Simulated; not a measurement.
**Si₂P (doublet): correlated methods under varied settings at a displaced geometry (v1)**

What do other methods and options give for Si₂P (doublet) at this geometry, and how long do they take?

Program: an electronic-structure code, Gaussian basis. Level of theory: the settings change from run to run. These are calculated values, not measurements.

31 further runs of the same task are left out: 8 for a known fault of the program, 9 that didn't finish, 14 set aside as unsound or not needed. Runs told in other sessions of the task aren't counted.

## 1. The system

The geometry is a PBE0/def2-TZVP stationary point (not a proven minimum) with its atoms shifted at random (size 0.040 Å).

3 atoms, charge 0, spin multiplicity 2.

Atoms are counted from 1 here; the program's logs count them from 0.

Bond lengths: Si1–P2 2.099 Å, P2–Si3 2.105 Å. Angles: Si1–P2–Si3 120.1°.

## 2. MP2 on UHF/6-31G

in.yaml

```yaml
crystal:
  periodic: [false, false, false]
  atoms:
    - {symbol: Si, position_ang: [-0.014893, -0.394753, 1.815293]}
    - {symbol: P, position_ang: [-0.015727, 0.676743, 0.010139]}
    - {symbol: Si, position_ang: [0.032237, -0.351586, -1.826475]}
basis:
  gaussian: {orbitals: 6-31G}
magnetization: {spin_polarized: true, initial_magnetization: 1}
correlation: {method: mp2, electrons: all}
output: {forces: true}
```

Command:

```
> dft run in.yaml --threads 1 --pin off --events-out ev --progress --plain --max-ram 2393MiB
```

Log:

```text
Functional definition: HF
  name "HF"
  cite "Fock, Z. Phys. 61, 126 (1930) doi:10.1007/BF01340294"
  parent pbe
  exchange = exact_x
  correlation = 0
420 factors; integrals over basis functions are off by at most 1.1e-4 eV
mean field evaluation 1: about -24989.7270 eV, gradient 7.5e0 eV
mean field evaluation 2: about -24989.7322 eV, gradient 7.5e0 eV
mean field evaluation 4: about -24990.6307 eV, gradient 2.0e0 eV
mean field evaluation 8: about -24990.9283 eV, gradient 1.1e-1 eV
mean field evaluation 16: about -24990.5525 eV, gradient 1.5e0 eV
mean field evaluation 32: about -24987.9474 eV, gradient 6.3e0 eV
mean field evaluation 64: about -24990.9269 eV, gradient 3.0e-1 eV
mean field evaluation 96: about -24990.2239 eV, gradient 3.4e0 eV
mean field -24990.92914182 eV, -918.3997065016 hartree, gradient 2.2e-6 eV, S^2 1.062019; 13 other end points of the search recorded, 0 dependent functions left out
reference -24990.92914182 eV, -918.3997065016 hartree; 22, 21 occupied and 17, 18 virtual orbitals, 420 factors
second order -3.54213277 eV of doubles, -0.00000000 eV of singles
the calculation of the forces begins
Total energy: -24994.47127458 eV, -918.5298774799 hartree
Atom 0 at    -0.014893    -0.394753     1.815293 Å, force    -0.007793    -0.613220     1.658958 eV/Å
Atom 1 at    -0.015727     0.676743     0.010139 Å, force    -0.026218     1.157639    -0.034478 eV/Å
Atom 2 at     0.032237    -0.351586    -1.826475 Å, force     0.034011    -0.544419    -1.624480 eV/Å
Dipole moment:     0.005256    -0.226167    -0.003386 e Å
```

Wall time 1.6 s (1 thread of AMD EPYC 9R45, shared host).

From the report: ⟨S²⟩ of the determinant 1.062 (pure doublet: 0.75).

## 3. CCSD(T) on UHF/cc-pVDZ

in.yaml, as its differences from that of step 2:

```diff
@@ -7,5 +7,6 @@
 basis:
-  gaussian: {orbitals: 6-31G}
+  gaussian: {orbitals: cc-pVDZ, fitting: {mean_field: def2-universal-jkfit}}
 magnetization: {spin_polarized: true, initial_magnetization: 1}
-correlation: {method: mp2, electrons: all}
-output: {forces: true}
+correlation: {method: ccsd_t, electrons: outside_noble_gas}
+accuracy: high
+scf: {lower_state_search: full}
```

The command is unchanged.

Log, cut to the lines that bear on the results:

```text
Functional definition: HF
  name "HF"
  cite "Fock, Z. Phys. 61, 126 (1930) doi:10.1007/BF01340294"
  parent pbe
[...]
384 factors; integrals over basis functions are off by at most 1.6e-2 eV
[...]
mean field -24994.26761256 eV, -918.5223930384 hartree, gradient 1.2e-8 eV, S^2 1.055331; 29 other end points of the search recorded, 0 dependent functions left out
determinant -24994.26761256 eV, -918.5223930384 hartree, with singles and doubles -25002.06642605 eV, -918.8089941482 hartree
determinant -24993.83622362 eV, -918.5065397874 hartree, with singles and doubles -25001.62885986 eV, -918.7929138872 hartree
determinant -24993.68394560 eV, -918.5009436733 hartree, with singles and doubles -25001.56329694 eV, -918.7905044942 hartree
determinant -24993.66162173 eV, -918.5001232863 hartree, with singles and doubles -25001.54270138 eV, -918.7897476213 hartree
[...]
determinant -24993.83622362 eV, -918.5065397874 hartree, with singles and doubles -25001.63953203 eV, -918.7933060823 hartree
determinant -24993.68394560 eV, -918.5009436733 hartree, with singles and doubles -25001.59734622 eV, -918.7917557822 hartree
determinant -24993.66162173 eV, -918.5001232863 hartree, with singles and doubles -25001.58069285 eV, -918.7911437820 hartree
15 core orbitals not correlated: weight in the atoms' cores, before any rotation towards them, 1.000 or more for the frozen orbitals, at most 0.000 for the correlated occupied ones
reference -24994.26761256 eV, -918.5223930384 hartree; 7, 6 occupied and 32, 33 virtual orbitals, 384 factors
second order -6.54906197 eV of doubles, -0.00000000 eV of singles
cycle   1  -7.80464815 eV  change   -4.3e-7 eV  update   1.8e-6
[...]
cycle  16  -7.80464828 eV  change  -1.4e-10 eV  update   1.0e-9
perturbative correction -0.46276656 eV, -0.0170063573 hartree
Total energy: -25002.53502739 eV, -918.8262149297 hartree
```

Wall time 17 s (1 thread of AMD EPYC 9R45, shared host).

From the report: ⟨S²⟩ of the determinant 1.055 (pure doublet: 0.75); correlation -8.2674 eV; T1 0.052; largest double amplitude 0.10.

## 4. BCCD(T) on ROHF/def2-SVP

in.yaml

```yaml
crystal:
  periodic: [false, false, false]
  atoms:
    - {symbol: Si, position_ang: [-0.014893, -0.394753, 1.815293]}
    - {symbol: P, position_ang: [-0.015727, 0.676743, 0.010139]}
    - {symbol: Si, position_ang: [0.032237, -0.351586, -1.826475]}
basis:
  gaussian: {orbitals: def2-SVP}
magnetization: {spin_polarized: false, initial_magnetization: 1}
correlation: {method: bccd_t, electrons: outside_noble_gas}
```

Same command.

Log, cut to the lines that bear on the results:

```text
Functional definition: HF
  name "HF"
  cite "Fock, Z. Phys. 61, 126 (1930) doi:10.1007/BF01340294"
  parent pbe
[...]
490 factors; integrals over basis functions are off by at most 9.4e-4 eV
[...]
mean field -24985.59950550 eV, -918.2038459795 hartree, gradient 2.4e-6 eV, S^2 0.750000; 25 other end points of the search recorded, 0 dependent functions left out
[...]
determinant -24985.59950550 eV, -918.2038459795 hartree, with singles and doubles -24993.73000396 eV, -918.5026362868 hartree
determinant -24985.58681362 eV, -918.2033795614 hartree, with singles and doubles -24993.73098506 eV, -918.5026723415 hartree
determinant -24985.58142945 eV, -918.2031816968 hartree, with singles and doubles -24993.73979298 eV, -918.5029960269 hartree
determinant -24985.39878011 eV, -918.1964694574 hartree, with singles and doubles -24993.29001007 eV, -918.4864668096 hartree
[...]
determinant -24985.39878011 eV, -918.1964694574 hartree, with singles and doubles -24993.31093121 eV, -918.4872356475 hartree
determinant -24985.37603143 eV, -918.1956334589 hartree, with singles and doubles -24993.29783834 eV, -918.4867544933 hartree
determinant -24985.07287922 eV, -918.1844928205 hartree, with singles and doubles -24993.30131994 eV, -918.4868824396 hartree
[...]
15 core orbitals not correlated: weight in the atoms' cores, before any rotation towards them, 1.000 or more for the frozen orbitals, at most 0.000 for the correlated occupied ones
reference -24985.59950550 eV, -918.2038459795 hartree; 7, 6 occupied and 32, 33 virtual orbitals, 490 factors
second order -7.06314662 eV of doubles, -0.09421911 eV of singles
cycle   1  -8.11253616 eV  change    2.5e-2 eV  update   2.9e-2
[...]
cycle  14  -8.12136543 eV  change    7.0e-6 eV  update   1.0e-5
perturbative correction -0.53044035 eV, -0.0194933232 hartree
Total energy: -24994.25131128 eV, -918.5217939775 hartree
```

It took 14 s on 1 thread of AMD EPYC 9R45, shared host.

From the report: correlation -8.6518 eV; largest double amplitude 0.10.

## 5. CISD/def2-SVPD

in.yaml, as its differences from that of step 4:

```diff
@@ -7,4 +7,5 @@
 basis:
-  gaussian: {orbitals: def2-SVP}
+  gaussian: {orbitals: def2-SVPD}
 magnetization: {spin_polarized: false, initial_magnetization: 1}
-correlation: {method: bccd_t, electrons: outside_noble_gas}
+correlation: {active_space: {ras: {orbitals: [6, 1, 50], electrons: 13, max_holes: 2, max_particles: 2}, fixed_orbitals: true}}
+accuracy: high
```

Launched as before.

Log, cut to the lines that bear on the results:

```text
Functional definition: HF
  name "HF"
  cite "Fock, Z. Phys. 61, 126 (1930) doi:10.1007/BF01340294"
  parent pbe
[...]
1221 factors; integrals over basis functions are off by at most 3.7e-9 eV
[...]
mean field -24985.78098713 eV, -918.2105153065 hartree, gradient 9.3e-8 eV, S^2 0.750000; 16 other end points of the search recorded, 0 dependent functions left out
reference -24985.78098713 eV, -918.2105153065 hartree; 22, 21 occupied and 50, 51 virtual orbitals, 1221 factors
state -24993.13260206 eV, -918.4806821719 hartree
Total energy: -24993.13260206 eV, -918.4806821719 hartree
```

It took 18 s on 1 thread of AMD EPYC 9R45, shared host.

From the report: 121,273 determinants.

## 6. The runs in one table

| level | correlated | functions | energy (eV) | time |
| --- | --- | --- | --- | --- |
| MP2 on UHF/6-31G | all | 39 | -24994.4713 | 1.6 s |
| CCSD(T) on UHF/cc-pVDZ | outside noble gas | 54 | -25002.5350 | 17 s |
| BCCD(T) on ROHF/def2-SVP | outside noble gas | 54 | -24994.2513 | 14 s |
| CISD/def2-SVPD | outside noble gas | 72 | -24993.1326 | 18 s |

## 7. What came out

```
quantity                    value
    runs                        4
quickest  MP2 on UHF/6-31G, 1.6 s
 slowest     CISD/def2-SVPD, 18 s
```

In words: Total energies in different bases, with other cores or another treatment of relativity can't be set against each other. CISD/def2-SVPD took 11 times as long as MP2 on UHF/6-31G; the jobs differ in more than the method.
